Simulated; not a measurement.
# CHB+ (doublet): one geometry, many settings

What do other methods and options give for CHB+ (doublet) at this geometry, and how long do they take?

The runs use an electronic-structure code, Gaussian basis; the settings change from run to run.

20 further runs of the same task are left out: 6 that didn't finish, 14 set aside as unsound or not needed.

## Step 1: The system

The geometry is a PBE0/def2-TZVP stationary point (not a proven minimum) of the parent state, kept for this charge and spin.

3 atoms, charge 1, spin multiplicity 2.

Atoms are counted from 1 here; the program's logs count them from 0.

Bond lengths: B1–C2 1.464 Å, B1–H3 1.177 Å. Angles: C2–B1–H3 180.0°.

## Step 2: NEVPT2(3,8)/6-31G

Contents of in.yaml:

```yaml
crystal:
  periodic: [false, false, false]
  atoms:
    - {symbol: B, position_ang: [0.000000, 0.000000, 0.095674]}
    - {symbol: C, position_ang: [0.000000, 0.000000, -1.368483]}
    - {symbol: H, position_ang: [0.000000, 0.000000, 1.272810]}
basis:
  gaussian: {orbitals: 6-31G}
total_charge: 1
magnetization: {spin_polarized: false, initial_magnetization: 1}
correlation: {method: sc_nevpt2, electrons: outside_noble_gas, active_space: {window: {electrons: 3, orbitals: 8}}}
accuracy: high
output: {forces: true}
```

Launch:

```console
$ dft run in.yaml --threads 1 --pin off --events-out ev --progress --plain --max-ram 2393MiB
```

Output:

```text
Functional definition: HF
  name "HF"
  cite "Fock, Z. Phys. 61, 126 (1930) doi:10.1007/BF01340294"
  parent pbe
  exchange = exact_x
  correlation = 0
463 factors; integrals over basis functions are off by at most 2.7e-9 eV
mean field evaluation 1: about -1701.7385 eV, gradient 1.1e1 eV
mean field evaluation 2: about -1701.7407 eV, gradient 1.1e1 eV
mean field evaluation 4: about -1702.1902 eV, gradient 9.2e-1 eV
mean field evaluation 8: about -1702.1938 eV, gradient 2.3e-4 eV
mean field evaluation 16: about -1698.6638 eV, gradient 2.9e0 eV
mean field evaluation 32: about -1698.7808 eV, gradient 1.0e-8 eV
mean field evaluation 64: about -1699.0359 eV, gradient 1.9e0 eV
mean field evaluation 96: about -1702.1520 eV, gradient 2.6e0 eV
mean field -1702.19377634 eV, -62.5544674922 hartree, gradient 2.5e-8 eV, S^2 0.750000; 9 other end points of the search recorded, 0 dependent functions left out
reference -1702.19377634 eV, -62.5544674922 hartree; 6, 5 occupied and 14, 15 virtual orbitals, 463 factors
state -1703.32354343 eV, -62.5959856668 hartree
state -1703.32354343 eV, -62.5959856668 hartree; corrected -1704.60740802 eV, -62.6431668202 hartree
the calculation of the forces begins
Total energy: -1704.60740802 eV, -62.6431668202 hartree
Atom 0 at     0.000000     0.000000     0.095674 Å, force     0.000000    -0.000000     4.886735 eV/Å
Atom 1 at     0.000000     0.000000    -1.368483 Å, force     0.000000     0.000000    -4.783754 eV/Å
Atom 2 at     0.000000     0.000000     1.272810 Å, force    -0.000000     0.000000    -0.102981 eV/Å
Dipole moment:     0.000000    -0.000000     0.526509 e Å
```

Run time: 3.3 s. Hardware: 1 thread of Arm Neoverse N1, shared host.

From the report: 110 determinants; active occupations 1.87, 1.00, 0.10, 0.01, 0.01, 0.00, 0.00, 0.00.

## Step 3: NEVPT4(SD)(1,4)/6-31G

Contents of in.yaml:

```yaml
crystal:
  periodic: [false, false, false]
  atoms:
    - {symbol: B, position_ang: [0.000000, 0.000000, 0.095674]}
    - {symbol: C, position_ang: [0.000000, 0.000000, -1.368483]}
    - {symbol: H, position_ang: [0.000000, 0.000000, 1.272810]}
basis:
  gaussian: {orbitals: 6-31G, point_charges: [{charge: 0.50, position_ang: [2.816, -0.512, 0.251]}]}
total_charge: 1
magnetization: {spin_polarized: false, initial_magnetization: 1}
correlation: {method: fic_nevpt4_sd, electrons: valence, active_space: {window: {electrons: 1, orbitals: 4}, states: [{multiplicity: 2, weights: [1, 0.5, 1]}], root: 0}}
```

The command is unchanged.

Output, cut to the lines that bear on the results:

```text
Functional definition: HF
  name "HF"
  cite "Fock, Z. Phys. 61, 126 (1930) doi:10.1007/BF01340294"
  parent pbe
[...]
442 factors; integrals over basis functions are off by at most 9.5e-8 eV
[...]
mean field -1699.76526400 eV, -62.4652213099 hartree, gradient 2.0e-6 eV, S^2 0.750000; 13 other end points of the search recorded, 0 dependent functions left out
reference -1699.76526400 eV, -62.4652213099 hartree; 6, 5 occupied and 14, 15 virtual orbitals, 442 factors
state -1699.74241341 eV, -62.4643815660 hartree
state -1699.59278935 eV, -62.4588829832 hartree
state -1692.87025390 eV, -62.2118343621 hartree
state -1699.74241341 eV, -62.4643815660 hartree; corrected -1702.44747267 eV, -62.5637906603 hartree
state -1699.59278935 eV, -62.4588829832 hartree; corrected -1702.29472887 eV, -62.5581774293 hartree
state -1692.87025390 eV, -62.2118343621 hartree; corrected -1696.12626933 eV, -62.3314907223 hartree
WARN: 1 active orbitals are nearly empty or full. The corrections depend on them more than the energy does, and are more stable in an active space without them
Total energy: -1702.44747267 eV, -62.5637906603 hartree
```

Wall time 0.85 s (1 thread of Arm Neoverse N1, shared host).

From the report: 4 determinants; active occupations (of the averaged states) 0.40, 0.40, 0.20, 0.00. The report marks this result as in doubt.

## Step 4: BCCD on ROHF/6-31G

Contents of in.yaml:

```yaml
crystal:
  periodic: [false, false, false]
  atoms:
    - {symbol: B, position_ang: [0.000000, 0.000000, 0.095674]}
    - {symbol: C, position_ang: [0.000000, 0.000000, -1.368483]}
    - {symbol: H, position_ang: [0.000000, 0.000000, 1.272810]}
basis:
  gaussian: {orbitals: 6-31G}
total_charge: 1
magnetization: {spin_polarized: false, initial_magnetization: 1}
correlation: {method: bccd, electrons: valence}
scf: {omitted_lower_state_checks: [cluster_reference]}
```

Launched as before.

Output, cut to the lines that bear on the results:

```text
Functional definition: HF
  name "HF"
  cite "Fock, Z. Phys. 61, 126 (1930) doi:10.1007/BF01340294"
  parent pbe
[...]
285 factors; integrals over basis functions are off by at most 2.2e-4 eV
[...]
mean field -1702.19377344 eV, -62.5544673854 hartree, gradient 2.4e-6 eV, S^2 0.750000; 9 other end points of the search recorded, 0 dependent functions left out
2 core orbitals not correlated: weight in the atoms' cores, before any rotation towards them, 1.000 or more for the frozen orbitals, at most 0.000 for the correlated occupied ones
reference -1702.19377344 eV, -62.5544673854 hartree; 4, 3 occupied and 14, 15 virtual orbitals, 285 factors
second order -1.99840783 eV of doubles, -0.00901790 eV of singles
cycle   1  -2.51670570 eV  change   -5.1e-1 eV  update   6.8e-2
[...]
cycle  14  -2.87621662 eV  change    2.5e-6 eV  update   2.1e-6
Total energy: -1705.06999006 eV, -62.6601663966 hartree
Checks for a lower state left out: cluster_reference
```

Run time: 0.81 s. Hardware: 1 thread of Arm Neoverse N1, shared host.

From the report: correlation -2.8762 eV; largest double amplitude 0.14.

## Step 5: CASSCF(7,5)/6-31G

Changes to in.yaml since step 4:

```diff
@@ -10,3 +10,5 @@
 magnetization: {spin_polarized: false, initial_magnetization: 1}
-correlation: {method: bccd, electrons: valence}
-scf: {omitted_lower_state_checks: [cluster_reference]}
+correlation: {active_space: {window: {electrons: 7, orbitals: 5}}}
+accuracy: high
+scf: {lower_state_search: light}
+output: {forces: true}
```

Same command.

Output, cut to the lines that bear on the results:

```text
Functional definition: HF
  name "HF"
  cite "Fock, Z. Phys. 61, 126 (1930) doi:10.1007/BF01340294"
  parent pbe
[...]
463 factors; integrals over basis functions are off by at most 2.7e-9 eV
[...]
mean field -1702.19377634 eV, -62.5544674922 hartree, gradient 2.5e-8 eV, S^2 0.750000; 9 other end points of the search recorded, 0 dependent functions left out
reference -1702.19377634 eV, -62.5544674922 hartree; 6, 5 occupied and 14, 15 virtual orbitals, 463 factors
state -1702.83311977 eV, -62.5779629300 hartree
[...]
Total energy: -1702.83311977 eV, -62.5779629300 hartree
Atom 0 at     0.000000     0.000000     0.095674 Å, force     0.000000    -0.000000     4.537390 eV/Å
Atom 1 at     0.000000     0.000000    -1.368483 Å, force    -0.000000     0.000000    -4.103076 eV/Å
Atom 2 at     0.000000     0.000000     1.272810 Å, force    -0.000000     0.000000    -0.434314 eV/Å
Dipole moment:    -0.000000     0.000000     0.609213 e Å
```

Wall time 1.2 s (1 thread of Arm Neoverse N1, shared host).

From the report: 50 determinants; active occupations 2.00, 2.00, 1.90, 1.00, 0.11.

## Step 6: CISD/cc-pVDZ

Contents of in.yaml:

```yaml
crystal:
  periodic: [false, false, false]
  atoms:
    - {symbol: B, position_ang: [0.000000, 0.000000, 0.095674]}
    - {symbol: C, position_ang: [0.000000, 0.000000, -1.368483]}
    - {symbol: H, position_ang: [0.000000, 0.000000, 1.272810]}
basis:
  gaussian: {orbitals: cc-pVDZ}
total_charge: 1
magnetization: {spin_polarized: false, initial_magnetization: 1}
correlation: {active_space: {ras: {orbitals: [3, 1, 27], electrons: 7, max_holes: 2, max_particles: 2}, fixed_orbitals: true}}
accuracy: high
scf: {lower_state_search: light}
```

The command is unchanged.

Output:

```text
Functional definition: HF
  name "HF"
  cite "Fock, Z. Phys. 61, 126 (1930) doi:10.1007/BF01340294"
  parent pbe
  exchange = exact_x
  correlation = 0
634 factors; integrals over basis functions are off by at most 3.2e-9 eV
mean field evaluation 1: about -1702.5575 eV, gradient 1.1e1 eV
mean field evaluation 2: about -1702.5577 eV, gradient 1.1e1 eV
mean field evaluation 4: about -1703.1043 eV, gradient 8.6e-1 eV
mean field evaluation 8: about -1703.1079 eV, gradient 2.7e-4 eV
mean field evaluation 16: about -1699.3302 eV, gradient 2.7e0 eV
mean field evaluation 32: about -1699.4249 eV, gradient 4.2e-7 eV
mean field evaluation 64: about -1702.4964 eV, gradient 1.2e1 eV
mean field -1703.10793999 eV, -62.5880623866 hartree, gradient 2.1e-8 eV, S^2 0.750000; 9 other end points of the search recorded, 0 dependent functions left out
reference -1703.10793999 eV, -62.5880623866 hartree; 6, 5 occupied and 27, 28 virtual orbitals, 634 factors
state -1707.14012185 eV, -62.7362423368 hartree
Total energy: -1707.14012185 eV, -62.7362423368 hartree
```

Run time: 1.7 s. Hardware: 1 thread of Arm Neoverse N1, shared host.

From the report: 5,302 determinants.

## Step 7: BCCD(T) on ROHF/cc-pVDZ

Changes to in.yaml since step 6:

```diff
@@ -10,4 +10,3 @@
 magnetization: {spin_polarized: false, initial_magnetization: 1}
-correlation: {active_space: {ras: {orbitals: [3, 1, 27], electrons: 7, max_holes: 2, max_particles: 2}, fixed_orbitals: true}}
-accuracy: high
-scf: {lower_state_search: light}
+correlation: {method: bccd_t, electrons: outside_noble_gas}
+scf: {lower_state_search: full}
```

Same command.

Output, cut to the lines that bear on the results:

```text
Functional definition: HF
  name "HF"
  cite "Fock, Z. Phys. 61, 126 (1930) doi:10.1007/BF01340294"
  parent pbe
[...]
308 factors; integrals over basis functions are off by at most 1.4e-3 eV
[...]
mean field -1703.10793414 eV, -62.5880621717 hartree, gradient 2.4e-6 eV, S^2 0.750000; 14 other end points of the search recorded, 0 dependent functions left out
[...]
determinant -1703.10793414 eV, -62.5880621717 hartree, with singles and doubles -1707.36779707 eV, -62.7446092469 hartree
determinant -1702.19956726 eV, -62.5546803045 hartree, with singles and doubles -1706.57054032 eV, -62.7153106017 hartree
determinant -1699.42489567 eV, -62.4527130044 hartree, with singles and doubles -1704.31874570 eV, -62.6325586756 hartree
unrestricted determinant -1703.94169174 eV, -62.6187021981 hartree, S^2 1.5880
2 core orbitals not correlated: weight in the atoms' cores, before any rotation towards them, 1.000 or more for the frozen orbitals, at most 0.000 for the correlated occupied ones
reference -1703.10793414 eV, -62.5880621717 hartree; 4, 3 occupied and 27, 28 virtual orbitals, 308 factors
second order -3.16912127 eV of doubles, -0.04285017 eV of singles
cycle   1  -4.23786492 eV  change   -1.3e-1 eV  update   1.9e-2
[...]
cycle  11  -4.25067009 eV  change   -2.1e-6 eV  update   3.0e-6
perturbative correction -0.11247413 eV, -0.0041333479 hartree
Total energy: -1707.47107836 eV, -62.7484047642 hartree
```

It took 3.3 s on 1 thread of Arm Neoverse N1, shared host.

From the report: correlation -4.3631 eV; largest double amplitude 0.12.

## Step 8: BCCD(T)/6-31G

Changes to in.yaml since step 7:

```diff
@@ -7,6 +7,7 @@
 basis:
-  gaussian: {orbitals: cc-pVDZ}
+  gaussian: {orbitals: 6-31G}
 total_charge: 1
 magnetization: {spin_polarized: false, initial_magnetization: 1}
-correlation: {method: bccd_t, electrons: outside_noble_gas}
-scf: {lower_state_search: full}
+hamiltonian: {xc: {name: PBE0}}
+correlation: {method: bccd_t, electrons: all}
+output: {forces: true}
```

Launched as before.

Output, cut to the lines that bear on the results:

```text
Functional definition: PBE0
  name "PBE0"
  cite "Adamo & Barone, J. Chem. Phys. 110, 6158 (1999) doi:10.1063/1.478522"
  cite "Perdew, Burke & Ernzerhof, Phys. Rev. Lett. 77, 3865 (1996) doi:10.1103/PhysRevLett.77.3865"
  parent pbe
[...]
285 factors; integrals over basis functions are off by at most 2.2e-4 eV
[...]
mean field -1709.14263716 eV, -62.8098334171 hartree, gradient 1.8e-6 eV, S^2 0.750000; 2 other end points of the search recorded, 0 dependent functions left out
[...]
unrestricted determinant -1703.05556899 eV, -62.5861377880 hartree, S^2 1.5973
reference -1702.05921056 eV, -62.5495222909 hartree; 6, 5 occupied and 14, 15 virtual orbitals, 285 factors
second order -2.15184474 eV of doubles, -0.11305645 eV of singles
cycle   1  -2.73069824 eV  change   -4.7e-1 eV  update   6.3e-2
[...]
cycle  18  -3.06784511 eV  change    1.9e-7 eV  update   1.7e-7
perturbative correction -0.07427140 eV, -0.0027294236 hartree
[...]
Total energy: -1705.20132707 eV, -62.6649929427 hartree
Atom 0 at     0.000000     0.000000     0.095674 Å, force     0.000000    -0.000000     4.910606 eV/Å
Atom 1 at     0.000000     0.000000    -1.368483 Å, force    -0.000000     0.000000    -5.098276 eV/Å
Atom 2 at     0.000000     0.000000     1.272810 Å, force     0.000000     0.000000     0.187669 eV/Å
Dipole moment:     0.000000    -0.000000     0.514635 e Å
```

It took 2.7 s on 1 thread of Arm Neoverse N1, shared host.

From the report: correlation -3.1421 eV; largest double amplitude 0.14.

## Step 9: CASSCF(3,2)/6-31G

Changes to in.yaml since step 8:

```diff
@@ -10,4 +10,2 @@
 magnetization: {spin_polarized: false, initial_magnetization: 1}
-hamiltonian: {xc: {name: PBE0}}
-correlation: {method: bccd_t, electrons: all}
-output: {forces: true}
+correlation: {active_space: {window: {electrons: 3, orbitals: 2}}}
```

The command is unchanged.

Output:

```text
Functional definition: HF
  name "HF"
  cite "Fock, Z. Phys. 61, 126 (1930) doi:10.1007/BF01340294"
  parent pbe
  exchange = exact_x
  correlation = 0
285 factors; integrals over basis functions are off by at most 2.2e-4 eV
mean field evaluation 1: about -1701.7385 eV, gradient 1.1e1 eV
mean field evaluation 2: about -1701.7407 eV, gradient 1.1e1 eV
mean field evaluation 4: about -1702.1902 eV, gradient 9.2e-1 eV
mean field evaluation 8: about -1702.1938 eV, gradient 2.3e-4 eV
mean field evaluation 16: about -1698.7805 eV, gradient 1.6e-1 eV
mean field evaluation 32: about -1698.4217 eV, gradient 6.9e0 eV
mean field evaluation 64: about -1702.1879 eV, gradient 9.3e-1 eV
mean field -1702.19377344 eV, -62.5544673854 hartree, gradient 2.4e-6 eV, S^2 0.750000; 9 other end points of the search recorded, 0 dependent functions left out
reference -1702.19377344 eV, -62.5544673854 hartree; 6, 5 occupied and 14, 15 virtual orbitals, 285 factors
state -1702.19377344 eV, -62.5544673854 hartree
Total energy: -1702.19377344 eV, -62.5544673854 hartree
```

It took 0.6 s on 1 thread of Arm Neoverse N1, shared host.

From the report: 2 determinants; active occupations 2.00, 1.00. With so small a space the active step adds no correlation: the energy is the mean field's.

## Step 10: CISD/cc-pVDZ

Changes to in.yaml since step 9:

```diff
@@ -7,5 +7,6 @@
 basis:
-  gaussian: {orbitals: 6-31G}
+  gaussian: {orbitals: cc-pVDZ, fitting: {mean_field: def2-universal-jkfit}}
 total_charge: 1
 magnetization: {spin_polarized: false, initial_magnetization: 1}
-correlation: {active_space: {window: {electrons: 3, orbitals: 2}}}
+correlation: {active_space: {ras: {orbitals: [3, 1, 27], electrons: 7, max_holes: 2, max_particles: 2}, fixed_orbitals: true}}
+output: {forces: true}
```

The command is unchanged.

Output, cut to the lines that bear on the results:

```text
Functional definition: HF
  name "HF"
  cite "Fock, Z. Phys. 61, 126 (1930) doi:10.1007/BF01340294"
  parent pbe
[...]
168 factors; integrals over basis functions are off by at most 2.4e-1 eV
[...]
mean field -1703.10787742 eV, -62.5880600873 hartree, gradient 2.1e-6 eV, S^2 0.750000; 9 other end points of the search recorded, 0 dependent functions left out
reference -1703.10787742 eV, -62.5880600873 hartree; 6, 5 occupied and 27, 28 virtual orbitals, 168 factors
state -1707.14016248 eV, -62.7362438301 hartree
[...]
Total energy: -1707.14016248 eV, -62.7362438301 hartree
Atom 0 at     0.000000     0.000000     0.095674 Å, force    -0.000000    -0.000000     4.459686 eV/Å
Atom 1 at     0.000000     0.000000    -1.368483 Å, force     0.000000     0.000000    -4.692982 eV/Å
Atom 2 at     0.000000     0.000000     1.272810 Å, force     0.000000    -0.000000     0.233296 eV/Å
Dipole moment:    -0.000000     0.000000     0.562115 e Å
```

Wall time 1.9 s (1 thread of Arm Neoverse N1, shared host).

From the report: 5,302 determinants.

## Step 11: The runs in one table

Where basis and cores are those of an earlier FCI/6-31G run (-1705.1823 eV), and the state is the same kind, the miss against it is given. † marks a result that the program doubts.

| level | correlated | functions | energy (eV) | from FCI (meV) | time |
| --- | --- | --- | --- | --- | --- |
| NEVPT2(3,8)/6-31G | outside noble gas | 20 | -1704.6074 | 574.9 | 3.3 s |
| NEVPT4(SD)(1,4)/6-31G (lowest root of an average, beside a point charge) † | valence | 20 | -1702.4475 |  | 0.85 s |
| BCCD on ROHF/6-31G | valence | 20 | -1705.0700 | 112.3 | 0.81 s |
| CASSCF(7,5)/6-31G |  | 20 | -1702.8331 | 2349.2 | 1.2 s |
| CISD/cc-pVDZ | valence | 33 | -1707.1401 |  | 1.7 s |
| BCCD(T) on ROHF/cc-pVDZ | outside noble gas | 33 | -1707.4711 |  | 3.3 s |
| BCCD(T)/6-31G (on PBE0 orbitals) | all | 20 | -1705.2013 |  | 2.7 s |
| CASSCF(3,2)/6-31G |  | 20 | -1702.1938 | 2988.6 | 0.6 s |
| CISD/cc-pVDZ | outside noble gas | 33 | -1707.1402 |  | 1.9 s |

## Step 12: Summary of results

| quantity | value |
| --- | --- |
| runs | 9 |
| quickest | CASSCF(3,2)/6-31G, 0.6 s |
| slowest | NEVPT2(3,8)/6-31G, 3.3 s |

Total energies in different bases, with other cores or another treatment of relativity can't be set against each other. NEVPT2(3,8)/6-31G took 6 times as long as CASSCF(3,2)/6-31G; the jobs differ in more than the method. Among the correlated runs with a miss given, it spans +112 to +575 meV. Hartree-Fock, CASSCF and CASCI lack dynamic correlation by design.
